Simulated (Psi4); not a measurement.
**[NH4]+ (ammonium): a chain of runs**

Aim: a structure relaxation (BP86/def2-SVP), then the harmonic vibrations, then a single-point energy (FNO-CCSD(T)/cc-pVTZ), then the excited states (TD-BP86/def2-SVP) of [NH4]+ (ammonium). 

The calculation is run with Psi4 1.11.

**Experimental background.**

The rotational data for the gas-phase ion belong to the deuterated isotopologue $\mathrm{NH_3D^+}$, a prolate symmetric top. Its ground-state constant is $B_0 = 131412.1315 \pm 0.013$ MHz ($1\sigma$), from millimetre-wave action spectroscopy of ions in a 4 K trap, fitted together with earlier ro-vibrational data [2]. The $J_K = 1_0$–$0_0$ frequency, equal to $2B_0 - 4D_J$, is $262817 \pm 6$ MHz ($3\sigma$), derived from infrared laser spectra, in a discharge, of the isotopologue's $\nu_4$ band, which is an N–H stretch and not the bend that carries this label in $\mathrm{NH_4^+}$ [1]. Zero-point motion places $B_0$ slightly below the equilibrium constant.

The vibrational values come from infrared spectra of ions in ices. The $\nu_4$ bend lies near 1450 cm$^{-1}$ in unphotolysed HNCO/NH$_3$ ice warmed to 120 K [4], near 1475 cm$^{-1}$ in photolysed H$_2$O/CO$_2$/NH$_3$/O$_2$ ices at 160 K [4], and near 1490 cm$^{-1}$ in ion-irradiated H$_2$O:NH$_3$:CO ice at 13 K [3]. Differences in matrix, counterion and temperature may explain the spread. A broad feature at 3000 cm$^{-1}$ in the HNCO/NH$_3$ ice is assigned to $\nu_1$, following earlier literature, and blends with overtones and combinations [4]. That stretch is infrared-inactive in the free tetrahedral ion, so the feature is a doubtful measure of its frequency.

Sources

[1] "Improved determination of the 1(0)-0(0) rotational frequency of NH3D+ from the high resolution spectrum of the v4 infrared band" (2013, arXiv:1306.3792)
[2] "Laboratory rotational ground state transitions of NH$_3$D$^+$ and CF$^+$" (2016, arXiv:1607.02369)
[3] "Radiolysis of ammonia-containing ices by energetic, heavy and highly charged ions inside dense astrophysical environments" (2009, arXiv:0910.3595)
[4] "Origin of the 6.85 micron band near young stellar objects: The ammonium ion (NH4+) revisited" (2002, arXiv:astro-ph/0212230)

This is context; the session makes no direct comparison.

### 1 Starting point

[NH4]+: 5 atoms, total charge +1, spin state singlet. SMILES: `[NH4+]`. The shape is that of a PBE0-D4/def2-TZVP optimisation. The run starts from this shape.

Bond lengths: N1–H2 1.024 Å, N1–H3 1.024 Å, N1–H4 1.024 Å, N1–H5 1.024 Å. Angles: H2–N1–H3 109.5°, H2–N1–H4 109.5°, H2–N1–H5 109.5°, H3–N1–H4 109.5°, H3–N1–H5 109.5°, H4–N1–H5 109.5°.

### 2 A geometry optimisation at BP86/def2-SVP (density fitting) (run 1)

h4n.xyz

```xyz
5
H4N
N      0.000010     0.000010     0.000000
H      0.453330    -0.447860     0.801010
H     -0.972430     0.216180     0.235210
H      0.023940    -0.633460    -0.803650
H      0.495160     0.865130    -0.232580
```

run.py

```python
import psi4

psi4.set_memory('1600 MB')
psi4.set_num_threads(1)
psi4.core.set_output_file('run.log', False)

with open('h4n.xyz') as f:
    atoms = ''.join(f.readlines()[2:])
mol = psi4.geometry('1 1\n' + atoms + 'symmetry c1')

psi4.set_options({
    'geom_maxiter': 60,
})

E, wfn = psi4.optimize('bp86/def2-SVP', return_wfn=True)
print('E =', round(E, 9))
mol.save_xyz_file('final.xyz', False)
```

The run is started by

```console
python run.py
```

run.log:

```text
[...]
  Running in c1 symmetry.
[...]
  Nuclear repulsion =   16.375270078084789
[...]
  Multiplicity = 1
[...]
  Nalpha       = 5
  Nbeta        = 5
[...]
    Number of basis functions: 34
[...]
   @DF-RKS iter   1:   -56.71568448947352    1.97718e-01   1.75098e-02 ADIIS/DIIS
[...]
   @DF-RKS iter   6:   -56.85508770076888   -7.81597e-14   1.92835e-09 DIIS
[...]
  @DF-RKS Final Energy:   -56.85508770076888
   => Energetics <=
    Nuclear Repulsion Energy =             16.1306586129496097
    One-Electron Energy =                -104.4620114259372201
    Two-Electron Energy =                  39.5715542195537324
    DFT Exchange-Correlation Energy =      -8.0952891073350077
    Empirical Dispersion Energy =           0.0000000000000000
    VV10 Nonlocal Energy =                  0.0000000000000000
    Total Energy =                        -56.8550877007688769
[...]
 Multipole Moments:
 ------------------------------------------------------------------------------------
     Multipole            Electronic (a.u.)      Nuclear  (a.u.)        Total (a.u.)
 ------------------------------------------------------------------------------------
 L = 1.  Multiply by 2.5417464519 to convert [e a0] to [Debye]
 Dipole X            :          0.0000087           -0.0000212           -0.0000124
 Dipole Y            :          0.0000105           -0.0000259           -0.0000154
 Dipole Z            :          0.0000019           -0.0000029           -0.0000009
 Magnitude           :                                                    0.0000198
[...]
  -Total Gradient:
     Atom            X                  Y                   Z
    ------   -----------------  -----------------  -----------------
       1        0.000003678699     0.000004154391    -0.000001320715
       2       -0.000121651314     0.000116265684    -0.000213650691
       3        0.000258019192    -0.000057424863    -0.000063180476
       4       -0.000005865519     0.000166544474     0.000214302373
       5       -0.000133392298    -0.000229653740     0.000061730468
[...]
    Final optimized geometry and variables:
    Molecular point group: c1
    Full point group: C1
    Geometry (in Angstrom), charge = 1, multiplicity = 1:
    N            0.000001624748     0.000001988694     0.000000219361
    H            0.460200081028    -0.454636799508     0.813166296937
    H           -0.987191845726     0.219437329222     0.238780837698
    H            0.024288967849    -0.643057518975    -0.815845895242
    H            0.502680222029     0.878229357653    -0.236104287271
```

On the terminal:

```text
Some dependencies such as QCElemental have not yet finished migration to pydantic v2. If issues are encountered please downgrade pydantic or upgrade QCElemental as appropriate
Optimizer: Optimization complete!
E = -56.855087701
```

It took 3.9 s on 1 thread of Intel Xeon 6975P-C (Granite Rapids), shared host; peak memory 0.35 GiB.

After the run. Bond lengths: N1–H2 1.039 Å, N1–H3 1.039 Å, N1–H4 1.039 Å, N1–H5 1.039 Å. Angles: H2–N1–H3 109.5°, H2–N1–H4 109.5°, H2–N1–H5 109.5°, H3–N1–H4 109.5°, H3–N1–H5 109.5°, H4–N1–H5 109.5°.

### 3 Vibrational wavenumbers at BP86/def2-SVP (density fitting) (run 2)

h4n.xyz

```xyz
5
H4N
N      0.000009     0.000009     0.000000
H      0.460208    -0.454630     0.813166
H     -0.987184     0.219445     0.238780
H      0.024297    -0.643050    -0.815846
H      0.502688     0.878237    -0.236105
```

job.py

```python
import psi4

psi4.set_memory('1600 MB')
psi4.set_num_threads(1)
psi4.core.set_output_file('psi4.out', False)

with open('h4n.xyz') as f:
    atoms = ''.join(f.readlines()[2:])
molecule = psi4.geometry('1 1\n' + atoms + 'symmetry c1')

psi4.set_options({
    't': 298.15,
    'rotational_symmetry_number': 12,
})

result, w = psi4.frequency('bp86/def2-SVP', molecule=molecule, return_wfn=True)
print('E =', round(result, 9))
print('wavenumbers / cm^-1:', w.frequencies().np.round(1))
for k, v in sorted(psi4.core.scalar_variables().items()):
    print(f'{k:45s} {v:18.10f}')
```

The run is started by

```console
python job.py
```

psi4.out:

```text
[...]
  Running in c1 symmetry.
[...]
  Nuclear repulsion =   16.130657547871028
[...]
  Multiplicity = 1
[...]
  Nalpha       = 5
  Nbeta        = 5
[...]
    Number of basis functions: 34
[...]
   @DF-RKS iter   1:   -56.72087245603638    1.75124e-01   1.71542e-02 ADIIS/DIIS
[...]
   @DF-RKS iter   8:   -56.85508527872538   -6.96332e-13   2.28156e-09 DIIS
[...]
    Orbital Energies [Eh]
    ---------------------
    Doubly Occupied:
       1A    -14.393509     2A     -1.152297     3A     -0.769095
       4A     -0.768962     5A     -0.768790
[...]
  @DF-RKS Final Energy:   -56.85508527872538
   => Energetics <=
    Nuclear Repulsion Energy =             16.1346926677806515
    One-Electron Energy =                -104.4688525694496946
    Two-Electron Energy =                  39.5747499599260095
    DFT Exchange-Correlation Energy =      -8.0956753369823442
    Empirical Dispersion Energy =           0.0000000000000000
    VV10 Nonlocal Energy =                  0.0000000000000000
    Total Energy =                        -56.8550852787253760
[...]
  -Total Gradient:
     Atom            X                  Y                   Z
    ------   -----------------  -----------------  -----------------
       1       -0.000105174318    -0.000797026410    -0.000665577915
       2       -0.000169012177    -0.000016922410    -0.000258321675
       3        0.000250172377    -0.000082822884    -0.000064019428
       4        0.000024754316     0.000862051209     0.001127649442
       5       -0.000001128778     0.000036547490    -0.000139115493
[...]
  ==> Harmonic Vibrational Analysis <==
[...]
  Freq [cm^-1]                1391.6853           1391.8305           1391.8637
[...]
  IR activ [km/mol]            151.0596            151.0721            151.0791
[...]
  Freq [cm^-1]                1637.3689           1637.5411           3276.0679
[...]
  IR activ [km/mol]             0.0001              0.0000              0.0000
[...]
  Freq [cm^-1]                3405.1640           3405.2023           3405.2187
[...]
  IR activ [km/mol]            207.8627            207.8545            207.9039
[...]
  Total E_0, Enthalpy at 0 [K]                                                          -56.80737838 [Eh]
[...]
  Total H, Enthalpy at  298.15 [K]                                                      -56.80357305 [Eh]
[...]
  Total G, Gibbs energy at  298.15 [K]                                                  -56.82472386 [Eh]
[...]
```

Standard output:

```text
E = -56.855087635
wavenumbers / cm^-1: [1391.7 1391.8 1391.9 1637.4 1637.5 3276.1 3405.2 3405.2 3405.2]
CURRENT ENERGY                                    -56.8550876354
CURRENT REFERENCE ENERGY                          -56.8550876354
DD SOLVATION ENERGY                                 0.0000000000
DFT FUNCTIONAL TOTAL ENERGY                       -56.8550876354
DFT TOTAL ENERGY                                  -56.8550876354
DFT VV10 ENERGY                                     0.0000000000
DFT XC ENERGY                                      -8.0952891425
ENTHALPY                                          -56.8035730474
ENTHALPY CORRECTION                                 0.0515145880
FINDIF NUMBER                                      25.0000000000
GIBBS FREE ENERGY                                 -56.8247238618
GIBBS FREE ENERGY CORRECTION                        0.0303637736
GRID ELECTRONS ALPHA                                4.9999990430
GRID ELECTRONS BETA                                 4.9999990430
GRID ELECTRONS TOTAL                                9.9999980860
NUCLEAR REPULSION ENERGY                           16.1306575479
ONE-ELECTRON ENERGY                              -104.4620102313
PCM POLARIZATION ENERGY                             0.0000000000
PE ENERGY                                           0.0000000000
SCF ITERATION ENERGY                              -56.8550876354
SCF ITERATIONS                                      7.0000000000
SCF TOTAL ENERGY                                  -56.8550876354
THERMAL ENERGY                                    -56.8045172320
THERMAL ENERGY CORRECTION                           0.0505704034
TWO-ELECTRON ENERGY                                39.5715541905
ZERO K ENTHALPY                                   -56.8073783805
ZPVE                                                0.0477092549
```

Wall time 32 s (1 thread of Intel Xeon 6975P-C (Granite Rapids), shared host); peak memory 0.34 GiB.

### 4 A single-point energy at FNO-CCSD(T)/cc-pVTZ (run 3)

run.py

```python
import psi4

psi4.set_memory('1600 MB')
psi4.set_num_threads(1)
psi4.set_output_file('output.dat', False)

m = psi4.geometry("""
1 1
N      0.000009     0.000009     0.000000
H      0.460208    -0.454630     0.813166
H     -0.987184     0.219445     0.238780
H      0.024297    -0.643050    -0.815846
H      0.502688     0.878237    -0.236105
symmetry c1
""")

psi4.set_options({
    'basis': 'cc-pVTZ',
    'scf_type': 'pk',
    'freeze_core': 'true',
})

E, wfn = psi4.energy('fno-ccsd(t)', return_wfn=True)
print(f'total energy {E:.8f} hartree = {E * 27.211386:.5f} eV')
```

The run is started by

```console
python run.py
```

output.dat:

```text
[...]
  Running in c1 symmetry.
[...]
  Nuclear repulsion =   16.130657547871028
[...]
  Multiplicity = 1
[...]
  Nalpha       = 5
  Nbeta        = 5
[...]
    Number of basis functions: 86
[...]
   @RHF iter   1:   -56.51743653540636   -4.45449e-02   3.14551e-03 DIIS/ADIIS
[...]
   @RHF iter   8:   -56.56193420065873   -2.11031e-12   1.92922e-09 DIIS
[...]
    Orbital Energies [Eh]
    ---------------------
    Doubly Occupied:
       1A    -15.942246     2A     -1.534689     3A     -0.989610
       4A     -0.989604     5A     -0.989602
[...]
  @RHF Final Energy:   -56.56193420065873
   => Energetics <=
    Nuclear Repulsion Energy =             16.1306575478710279
    One-Electron Energy =                -104.4936818922851671
    Two-Electron Energy =                  31.8010901437554132
    Total Energy =                        -56.5619342006587260
[...]
 Multipole Moments:
 ------------------------------------------------------------------------------------
     Multipole            Electronic (a.u.)      Nuclear  (a.u.)        Total (a.u.)
 ------------------------------------------------------------------------------------
 L = 1.  Multiply by 2.5417464519 to convert [e a0] to [Debye]
 Dipole X            :          0.0000084           -0.0000197           -0.0000113
 Dipole Y            :          0.0000103           -0.0000248           -0.0000144
 Dipole Z            :          0.0000015           -0.0000036           -0.0000021
 Magnitude           :                                                    0.0000185
[...]
      * MP2 total energy:                    -56.792513692388
[...]
      * MP2 total energy:                    -56.792513692388
[...]
      * MP3 total energy:                    -56.806039758673
[...]
      * CCSD total energy:                   -56.807710210500
[...]
      * CCSD(T) total energy                 -56.814503854806
[...]
```

On the terminal:

```text
total energy -56.81450385 hartree = -1546.00139 eV
```

It took 9 s on 1 thread of Intel Xeon 6975P-C (Granite Rapids), shared host; peak memory 0.61 GiB.

### 5 The excited states at TD-BP86/def2-SVP (density fitting, save jk yes) (run 4)

calc.inp

```
memory 1.6 GB

molecule {
  1 1
  N
  H 1 R2
  H 1 R3 2 A3
  H 1 R4 3 A4 2 D4
  H 1 R5 3 A5 4 D5

  R2 = 1.039095
  R3 = 1.039095
  A3 = 109.47097
  R4 = 1.039096
  A4 = 109.47058
  D4 = 119.99772
  R5 = 1.039094
  A5 = 109.4711
  D5 = 120.00037
  units angstrom
}

set basis def2-SVP
set reference rks
set save_jk true

from psi4.driver.procrouting.response.scf_response import tdscf_excitations
E, wfn = energy('bp86', return_wfn=True)
states = tdscf_excitations(wfn, states=4, tda=False)
print_variables()
```

The run is started by

```console
psi4 -n 1 calc.inp calc.out
```

calc.out:

```text
[...]
  Running in c1 symmetry.
[...]
  Nuclear repulsion =   16.130655159973298
[...]
  Multiplicity = 1
[...]
  Nalpha       = 5
  Nbeta        = 5
[...]
    Number of basis functions: 34
[...]
   @DF-RKS iter   1:   -56.72087247850350    1.75125e-01   1.71542e-02 DIIS/ADIIS
[...]
   @DF-RKS iter   6:   -56.85508775526378   -1.35384e-09   1.05901e-07 DIIS
[...]
    Orbital Energies [Eh]
    ---------------------
    Doubly Occupied:
       1A    -14.393531     2A     -1.152145     3A     -0.768837
       4A     -0.768832     5A     -0.768830
[...]
  @DF-RKS Final Energy:   -56.85508775526378
   => Energetics <=
    Nuclear Repulsion Energy =             16.1306551599732977
    One-Electron Energy =                -104.4620189887405104
    Two-Electron Energy =                  39.5715665007166422
    DFT Exchange-Correlation Energy =      -8.0952904272132180
    Empirical Dispersion Energy =           0.0000000000000000
    VV10 Nonlocal Energy =                  0.0000000000000000
    Total Energy =                        -56.8550877552637814
[...]
 Multipole Moments:
 ------------------------------------------------------------------------------------
     Multipole            Electronic (a.u.)      Nuclear  (a.u.)        Total (a.u.)
 ------------------------------------------------------------------------------------
 L = 1.  Multiply by 2.5417464519 to convert [e a0] to [Debye]
 Dipole X            :          0.0000124           -0.0000293           -0.0000169
 Dipole Y            :         -0.0000051            0.0000130            0.0000079
 Dipole Z            :          0.0000013           -0.0000010            0.0000003
 Magnitude           :                                                    0.0000186
[...]
**********                               WARNING                                **********
**********       The names of excited state variables changed between 1.5       **********
[...]
**********                               WARNING                                **********
**********  Length-gauge rotatory strengths are **NOT** gauge-origin invariant  **********
[...]
                                    Excitation Energy         Total Energy        Oscillator Strength             Rotatory Strength
[...]
Excited State    1 (1 A):   0.54518 au   83.58 nm f = 0.1280
[...]
Excited State    2 (1 A):   0.54518 au   83.58 nm f = 0.1280
[...]
Excited State    3 (1 A):   0.54518 au   83.57 nm f = 0.1280
[...]
Excited State    4 (1 A):   0.60691 au   75.07 nm f = 0.0000
[...]
```

Run time: 4.8 s. Hardware: 1 thread of Intel Xeon 6975P-C (Granite Rapids), shared host; peak memory 0.32 GiB.

The roots found:

| excited state | energy (eV) | strength | label |
| --- | --- | --- | --- |
| 1 | 14.835 | 0.1280 | A 1 |
| 2 | 14.835 | 0.1280 | A 1 |
| 3 | 14.835 | 0.1280 | A 1 |
| 4 | 16.515 | 0.0000 | A 1 |

### 6 Results

| quantity | value |
| --- | --- |
| run 1, BP86/def2-SVP: total energy at the end | -56.85509 Eh |
| run 1, BP86/def2-SVP: HOMO energy | -20.92 eV |
| run 1, BP86/def2-SVP: LUMO energy | -6.43 eV |
| run 1, BP86/def2-SVP: HOMO–LUMO gap | 14.49 eV |
| run 2, BP86/def2-SVP: lowest harmonic wavenumber | 1392 cm⁻¹ |
| run 2, BP86/def2-SVP: highest harmonic wavenumber | 3405 cm⁻¹ |
| run 2, BP86/def2-SVP: zero-point energy | 125.3 kJ/mol |
| run 2, BP86/def2-SVP: ideal-gas entropy at 298.15 K (symmetry number 12 as used) | 44.5 cal/(mol K) |
| run 3, FNO-CCSD(T)/cc-pVTZ: total energy | -56.81450 Eh |
| run 3, FNO-CCSD(T)/cc-pVTZ: HOMO energy (Hartree–Fock orbitals) | -26.93 eV |
| run 3, FNO-CCSD(T)/cc-pVTZ: LUMO energy (Hartree–Fock orbitals) | -3.16 eV |
| run 3, FNO-CCSD(T)/cc-pVTZ: HOMO–LUMO gap (Hartree–Fock orbitals) | 23.77 eV |
| run 3, FNO-CCSD(T)/cc-pVTZ: correlation energy (1 core orbital frozen) | -252.6 mEh |
| run 3, FNO-CCSD(T)/cc-pVTZ: (T) correction | -6.79 mEh |
| run 3, FNO-CCSD(T)/cc-pVTZ: T1 diagnostic | 0.005 |
| run 4, TD-BP86/def2-SVP: ground-state or mean-field energy | -56.85509 Eh |
| run 4, TD-BP86/def2-SVP: HOMO energy (BP86 Kohn–Sham orbitals) | -20.92 eV |
| run 4, TD-BP86/def2-SVP: LUMO energy (BP86 Kohn–Sham orbitals) | -6.43 eV |
| run 4, TD-BP86/def2-SVP: HOMO–LUMO gap (BP86 Kohn–Sham orbitals) | 14.49 eV |
| run 4, TD-BP86/def2-SVP: lowest excitation energy | 14.84 eV |

In words: The optimisation (run 1, BP86/def2-SVP) took 2 steps and changed the energy by -0.021 eV. All 9 modes (run 2, BP86/def2-SVP) are real, so the shape is a minimum at this level. The triples (run 3, FNO-CCSD(T)/cc-pVTZ) make up 2.7 % of the correlation energy. The brightest of the 4 transitions from the ground state lies at 14.84 eV (84 nm, f = 0.384, degenerate roots summed). The basis has no diffuse functions, so Rydberg states are missing or pushed up, and the true lowest state may lie lower.
